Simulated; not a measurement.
BN in space group P6_3/mmc (No. 194; B on 2d, N on 2c), the unnamed program at the PBE+D3(BJ) level (PAW), all energies at zero smearing, with the estimated change up to a 700 eV cutoff added, with one set of potentials and settings (totals compare only within such a set). Cell of 4 atoms (2 B, 2 N): -1085.394 eV.

| element | reference phase | E (eV/atom) |
|---|---|---|
| B | R-3m, 12 atoms in the cell | -156.1246 |
| N | P4_2/mnm, 4 atoms in the cell | -384.0808 |

Formation energy per atom, worked out: (-1085.394 − 2×(-156.1246) − 2×(-384.0808))/4 = -1.246 eV/atom (-120 kJ per mol of atoms), at 0 K, without zero-point energy or fitted corrections.

Measured, for comparison: ΔH_f (eV/atom) -1.30 [room temperature; 298 K; as given in Rico Friedrich, Stefano Curtarolo, The Journal of Chemical Physics (2024), arXiv:2310.18187] against -1.25. The calculation is for a static lattice.

Symmetry was held in the PBE+D3(BJ) relaxation. The references are the lowest solids computed at this level, not always the standard phases (solids in place of the gases).

Potentials: the earlier of the program's two PAW sets.
